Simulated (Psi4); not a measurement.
# C3H3NO (oxazole) at TPSS/def2-SVP

Aim: the vertical ionisation energy of C3H3NO (oxazole) at TPSS/def2-SVP, from 2 runs. 

The results are computed with Psi4 1.11.

1 further run of the same task is left out (set aside as unsound or not needed).

**Experimental background.**

From NIST CCCBDB, for the gas: dipole moment 1.5 D.

How close the calculation comes is told below.

### Step 1. The molecule

The species is C3H3NO (8 atoms), meant as a singlet with charge 0. As SMILES, `c1cocn1`. The coordinates come from a PBE0-D4/def2-TZVP relaxation.

Bond lengths: C1–C2 1.348 Å, C2–O3 1.358 Å, O3–C4 1.344 Å, C1–N5 1.382 Å, C4–N5 1.285 Å, C1–H6 1.078 Å, C2–H7 1.076 Å, C4–H8 1.079 Å. Some angles: C1–C2–O3 107.9°, C2–C1–N5 109.0°, C2–O3–C4 104.3°, O3–C4–N5 114.7°, C1–N5–C4 104.2°, C1–C2–H7 135.2°, O3–C2–H7 117.0°, C2–C1–H6 129.0°, N5–C1–H6 122.1°, O3–C4–H8 116.9°.

### Step 2. Energy and gradient at TPSS/def2-SVP

c3h3no.py reads:

```python
import psi4

psi4.set_memory(1600000000)
psi4.set_num_threads(1)
psi4.set_output_file('psi4.out', False)

m = psi4.geometry("""
0 1
C
C 1 1.348382
O 2 1.358488 1 107.85185
C 3 1.344366 2 104.34778 1 0.01471
N 4 1.285433 3 114.6709 2 -0.01483
H 1 1.077897 2 128.97314 3 179.98825
H 2 1.076073 1 135.15173 6 0.00451
H 4 1.078849 5 128.40428 1 -179.99905
symmetry c1
""")

options = {'basis': 'def2-SVP', 'puream': True, 'e_convergence': 1e-09, 'd_convergence': 1e-08, 'scf_type': 'pk', 'dft_radial_points': 99, 'dft_spherical_points': 590}
psi4.set_options(options)

e, wfn = psi4.gradient('tpss', return_wfn=True)
psi4.oeprop(wfn, 'MULLIKEN_CHARGES', 'WIBERG_LOWDIN_INDICES', 'QUADRUPOLE')
print('gradient / Eh bohr^-1')
print(e.np.round(6))
print(f'energy = {wfn.energy():.10f} Eh')
```

On the command line:

```bash
$ python c3h3no.py
```

psi4.out:

```text
[...]
  Running in c1 symmetry.
[...]
  Nuclear repulsion =  164.211451234742668
[...]
  Multiplicity = 1
[...]
  Nalpha       = 18
  Nbeta        = 18
[...]
    Number of basis functions: 85
[...]
   @RKS iter   1:  -245.67816327330382    1.37700e-01   8.09231e-03 DIIS/ADIIS
[...]
   @RKS iter  12:  -245.93557977419542   -1.17666e-11   6.71683e-09 DIIS
[...]
    Orbital Energies [Eh]
    ---------------------
    Doubly Occupied:
       1A    -18.974204     2A    -14.108412     3A    -10.080172
       4A    -10.057684     5A    -10.027527     6A     -1.064736
       7A     -0.853071     8A     -0.709181     9A     -0.580259
      10A     -0.550465    11A     -0.500654    12A     -0.435853
      13A     -0.422803    14A     -0.389915    15A     -0.356042
      16A     -0.293024    17A     -0.247500    18A     -0.229351
[...]
  @RKS Final Energy:  -245.93557977419542
   => Energetics <=
    Nuclear Repulsion Energy =            164.2114512347426682
    One-Electron Energy =                -657.9538112672436228
    Two-Electron Energy =                 280.7420959519024564
    DFT Exchange-Correlation Energy =     -32.9353156935968912
    Empirical Dispersion Energy =           0.0000000000000000
    VV10 Nonlocal Energy =                  0.0000000000000000
    Total Energy =                       -245.9355797741954177
[...]
  -Total Gradient:
     Atom            X                  Y                   Z
    ------   -----------------  -----------------  -----------------
       1       -0.000006599685    -0.001106773018     0.011845953405
       2        0.000030973760    -0.006288968425    -0.010666853880
       3       -0.000034611127     0.003069289787    -0.017048580975
       4        0.000022299535     0.011515317729    -0.002036929016
       5       -0.000010024461    -0.002807477540     0.019925438606
       6       -0.000003326049    -0.007169227756     0.005981249602
       7        0.000001052639    -0.005878077844    -0.006668471211
       8        0.000000259550     0.008660362824    -0.001340666918
[...]
 Multipole Moments:
 ------------------------------------------------------------------------------------
     Multipole            Electronic (a.u.)      Nuclear  (a.u.)        Total (a.u.)
 ------------------------------------------------------------------------------------
 L = 1.  Multiply by 2.5417464519 to convert [e a0] to [Debye]
 Dipole X            :          0.0001151           -0.0001703           -0.0000552
 Dipole Y            :         -0.9636115            1.2375500            0.2739385
 Dipole Z            :          0.4507958            0.0845883            0.5353841
 Magnitude           :                                                    0.6013971
 L = 2.  Multiply by 1.3450342976 to convert [e a0^2] to [Debye ang]
 Quadrupole XX       :        -21.7573060            0.0000037          -21.7573023
 Quadrupole XY       :          0.0156824           -0.0166535           -0.0009712
[...]
  Mulliken Charges: (a.u.)
   Center  Symbol    Alpha    Beta     Spin     Total
       1     C     2.99291  2.99291  0.00000  0.01418
       2     C     2.94887  2.94887  0.00000  0.10225
       3     O     4.09981  4.09981  0.00000 -0.19962
       4     C     2.91486  2.91486  0.00000  0.17027
       5     N     3.58750  3.58750  0.00000 -0.17500
       6     H     0.48962  0.48962  0.00000  0.02077
       7     H     0.48485  0.48485  0.00000  0.03030
       8     H     0.48157  0.48157  0.00000  0.03686
   Total alpha = 18.00000, Total beta = 18.00000, Total charge = -0.00000
[...]
```

The script printed:

```text
gradient / Eh bohr^-1
[[-7.0000e-06 -1.1070e-03  1.1846e-02]
 [ 3.1000e-05 -6.2890e-03 -1.0667e-02]
 [-3.5000e-05  3.0690e-03 -1.7049e-02]
 [ 2.2000e-05  1.1515e-02 -2.0370e-03]
 [-1.0000e-05 -2.8070e-03  1.9925e-02]
 [-3.0000e-06 -7.1690e-03  5.9810e-03]
 [ 1.0000e-06 -5.8780e-03 -6.6680e-03]
 [ 0.0000e+00  8.6600e-03 -1.3410e-03]]
energy = -245.9355797742 Eh
```

It took 34 s on 1 thread of Intel Xeon 6975P-C (Granite Rapids), shared host; peak memory 0.92 GiB.

### Step 3. The doublet cation: a single-point energy at UTPSS/def2-SVP

c3h3no.xyz reads:

```xyz
8
C3H3NO
C     -0.061900     0.929600     0.395600
C      1.003400     0.196300     0.014100
O      0.543600    -0.991000    -0.459600
C     -0.792200    -0.904500    -0.335200
N     -1.214100     0.202900     0.162800
H     -0.086300     1.920900     0.818200
H      2.069100     0.345200     0.007300
H     -1.369200    -1.756600    -0.659100
```

run_ase.py reads:

```python
import numpy as np
from ase.calculators.psi4 import Psi4
from ase.io import read

mol = read('c3h3no.xyz')
calc = Psi4(atoms=mol, method='tpss', basis='def2-SVP', memory='1600MB', num_threads=1, charge=1, multiplicity=2, label='c3h3no', reference='uks')
calc.psi4.set_options({'puream': True, 'e_convergence': 1e-09, 'd_convergence': 1e-08, 'scf_type': 'pk', 'dft_radial_points': 99, 'dft_spherical_points': 590, 'maxiter': 100})
mol.calc = calc

print(f'energy: {mol.get_potential_energy():.6f} eV')
```

On the command line:

```bash
$ python run_ase.py
```

c3h3no.dat:

```text
[...]
  Running in c1 symmetry.
[...]
  Nuclear repulsion =  164.211462562789649
[...]
  Multiplicity = 2
[...]
  Nalpha       = 18
  Nbeta        = 17
[...]
    Number of basis functions: 85
[...]
   @UKS iter   1:  -245.44880048853383    3.67063e-01   6.01138e-03 ADIIS/DIIS
[...]
   @UKS iter  16:  -245.57969829972154   -1.08002e-12   3.17836e-09 DIIS
[...]
   @S^2 Observed:                7.581194028E-01
[...]
    Orbital Energies [Eh]
    ---------------------
    Alpha Occupied:
       1A    -19.240872     2A    -14.380346     3A    -10.376487
       4A    -10.375519     5A    -10.329211     6A     -1.347258
       7A     -1.135439     8A     -1.005855     9A     -0.860903
      10A     -0.827228    11A     -0.768677    12A     -0.719650
      13A     -0.690175    14A     -0.656467    15A     -0.623222
      16A     -0.565904    17A     -0.536330    18A     -0.504746
    Alpha Virtual:
      19A     -0.319076    20A     -0.262161    21A     -0.146409
      22A     -0.130215    23A     -0.107828    24A     -0.088677
      25A     -0.078771    26A     -0.030750    27A      0.048680
[...]
  @UKS Final Energy:  -245.57969829972154
   => Energetics <=
    Nuclear Repulsion Energy =            164.2114625627896487
    One-Electron Energy =                -647.9683639522422709
    Two-Electron Energy =                 270.7986316125731037
    DFT Exchange-Correlation Energy =     -32.6214285228419811
    Empirical Dispersion Energy =           0.0000000000000000
    VV10 Nonlocal Energy =                  0.0000000000000000
    Total Energy =                       -245.5796982997215423
[...]
 Multipole Moments:
 ------------------------------------------------------------------------------------
     Multipole            Electronic (a.u.)      Nuclear  (a.u.)        Total (a.u.)
 ------------------------------------------------------------------------------------
 L = 1.  Multiply by 2.5417464519 to convert [e a0] to [Debye]
 Dipole X            :         -0.0063305            0.8217875            0.8154570
 Dipole Y            :         -0.5842110            0.8734873            0.2892763
 Dipole Z            :         -0.2477290            0.3168133            0.0690843
 Magnitude           :                                                    0.8679998
[...]
```

Standard output:

```text
energy: -6682.563970 eV
```

It took 57 s on 1 thread of Intel Xeon 6975P-C (Granite Rapids), shared host; peak memory 0.94 GiB.

### Step 4. Summary of results

At TPSS/def2-SVP:

```
                                          quantity          value
                      singlet C3H3NO: total energy  -245.93558 Eh
                     singlet C3H3NO: dipole moment         1.53 D
                       singlet C3H3NO: HOMO energy       -6.24 eV
                       singlet C3H3NO: LUMO energy       -0.82 eV
                     singlet C3H3NO: HOMO–LUMO gap        5.42 eV
          singlet C3H3NO: largest force on an atom     1.035 eV/Å
                      doublet cation: total energy  -245.57970 Eh
doublet cation: HOMO energy (highest over α and β)      -13.70 eV
 doublet cation: LUMO energy (lowest over α and β)      -13.10 eV
                              doublet cation: ⟨S²⟩          0.758
vertical ionisation energy (to the doublet cation)       9.684 eV
```

**Reading.** The vertical ionisation energy comes to 9.68 eV (223 kcal/mol). The largest force (singlet C3H3NO) is 1.03 eV/Å: the shape isn't a stationary point for this species at this level. −ε(HOMO) before ionisation, 6.24 eV, is 3.44 eV below this ionisation energy. At TPSS/def2-SVP: The measured dipole moment is 1.50 D (NIST CCCBDB); the computed value is 0.03 D (1.9 %) too high.
